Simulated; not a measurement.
**Band gap of rock-salt NaBr: levels of theory against measurement**

Reference value: 7.1 eV (measured, temperature not stated, not corrected to a static lattice; as tabulated in Aguado et al. (1998), arXiv:cond-mat/9809176).

```json
[
 {"level (code)": "LDA+SOC", "value (eV)": "3.61 (direct)", "difference (eV)": "-3.49"},
 {"level (code)": "PBE+SOC", "value (eV)": "3.99 (direct)", "difference (eV)": "-3.11"},
 {"level (code)": "PBEsol+SOC", "value (eV)": "3.83 (direct)", "difference (eV)": "-3.27"},
 {"level (code)": "r²SCAN+SOC", "value (eV)": "4.78 (direct)", "difference (eV)": "-2.32"},
 {"level (code)": "HSE06+SOC", "value (eV)": "5.19 (direct)", "difference (eV)": "-1.91"},
 {"level (code)": "G0W0@HSE06+SOC", "value (eV)": "7.19 ± 0.009", "difference (eV)": "+0.09"},
 {"level (code)": "G0W0@PBE+SOC", "value (eV)": "6.59 ± 0.008", "difference (eV)": "-0.51"}
]
```

Nearest, and too close to rank with a margin of 0.50 eV (twice that across the reference) picked here for doubts on the reference and the settings, and for temperature and zero-point motion: G0W0@HSE06+SOC (+0.09 eV), G0W0@PBE+SOC (-0.51 eV). LDA+SOC (-3.49 eV) misses by most. Within 1 eV: G0W0@HSE06+SOC, G0W0@PBE+SOC.

Semilocal Kohn–Sham gaps run low as a rule, and all computed values are for a static lattice, while measured ones hold electron–phonon shifts unless said otherwise.  A ± on a computed value is a rough bar: the spread of its extrapolation, a floor set from checks against published values, or a statistical error. G0W0@HSE06+SOC: GW on a hybrid start was not checked against another program. Values are at the measured cell. Cutoffs and k meshes differ between the levels. The program's density-functional and Hartree–Fock values are scalar-relativistic unless marked +SOC, with PAW data made under PBE.

Differences are worked out from the printed values.

The program is an electronic-structure code.
